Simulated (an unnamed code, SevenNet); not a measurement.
How well does each level of theory give the elastic constant C12 of rhombohedral A7 Bi?

Reference value: 24.5 GPa (measured, 4 K, no zero-point or thermal correction; as tabulated in Arnaud et al. (2016), arXiv:1602.08959).

```tsv
level (code)	value (GPa)	cell (Å³/atom)
SevenNet-0 (SevenNet)	21.1	35.92
SevenNet-l3i5 (SevenNet)	30.5	36.90
LDA (unnamed code)	34.0	33.50
PBE (unnamed code)	?	36.92
PBEsol (unnamed code)	31.3	34.43
```

Task: Complete the blanks.

Result: 
- PBE (unnamed code), value (GPa): 25.2

Differences against the reference: SevenNet-0 -13.9 %, SevenNet-l3i5 +24 %, LDA +39 %, PBE +2.9 %, PBEsol +28 %.

Of these levels PBE (+2.9 %) comes nearest. LDA (+39 %) misses by most. Of these only PBE lands within 10 %.

The measured value isn't corrected to a static lattice, so vibrations enter the comparison.  Density-functional levels without +SOC have no spin–orbit coupling. LDA, PBE, PBEsol: the cell comes from a level without a dispersion term, which matters for the spacing of layers, chains or molecules. Each level is taken at its own relaxed cell. The unnamed code's density-functional and Hartree–Fock values are scalar-relativistic unless marked +SOC, with PAW data made under PBE.

Machine-learned potentials (SevenNet-0, SevenNet-l3i5) are trained on DFT data, which may include these solids.

Differences are worked out from the printed values.
